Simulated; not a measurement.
**Property card for MnSi**

MnSi:
```
MnSi
1.0
    4.55990     0.00000     0.00000
    0.00000     4.55990     0.00000
    0.00000     0.00000     4.55990
Mn Si
4 4
Direct
  0.36093   0.13907   0.86093
  0.13907   0.86093   0.36093
  0.86093   0.36093   0.13907
  0.63907   0.63907   0.63907
  0.65471   0.84529   0.15471
  0.84529   0.15471   0.65471
  0.15471   0.65471   0.84529
  0.34529   0.34529   0.34529
```
The run is spin-polarised; directions of the spins, atom by atom: ↑ ↑ ↑ ↑ 0 0 0 0.

Space group P2_13 (No. 198); conventional cell a = 4.560 Å, b = 4.560 Å, c = 4.560 Å, α = 90.00°, β = 90.00°, γ = 90.00°.

Method: r²SCAN (plane waves, PAW). The cell and atoms are relaxed at this level. Other levels are named where they apply.

Cell and energy:

* **Volume per atom**: 11.85 Å³
* **Density**: 5.82 g/cm³
* **Formation energy from the elements (no fitted shifts)**: -0.33 eV/atom

Electronic structure:

- Electronic character: metallic (no gap)
- Density of states at the Fermi level: 0.25 states/eV per atom (mean over ±0.08 eV)

Magnetism:

- Magnetic order: ferromagnetic
- Net moment: 1.01 μB per atom

Charges:

* **Bader charges**: Mn +0.20, Si -0.20 e

Measured values beside these (the calculation is for a static lattice, so differences also hold thermal and zero-point effects unless the basis says static lattice):

```tsv
quantity	measured	r²SCAN	basis and source
ΔH_f (eV/atom)	-0.41	-0.33	room temperature; 298 K; as given in Amanda Wang, Ryan Kingsbury, Matthew McDermott et al., Scientific Reports (2021), doi:10.1038/s41598-021-94550-5
```

The r²SCAN relaxation kept the symmetry of its start. Spin order of the final state: ferromagnetic, chosen from 4 collinear starts compared on coarse meshes (ties went to the first, and starts can fall back to one state), not a proven ground state. Textbook magnetic order: helical. Other orbital occupations within this spin state were not tried. For itinerant 3d metals, meta-GGAs of the SCAN family and hybrids are commonly reported to give too large moments. Point labels and valley counts follow the cell and symmetry of the run, lower than the named group. The references are the lowest solids computed at this level, not always the standard phases. The manganese reference at this level is a Cmcm phase, not α-Mn.

Potentials: the earlier of the program's two PAW sets. The files were generated under PBE; for other functionals the program regenerates the frozen cores, and for LDA and PBEsol the local potential too.
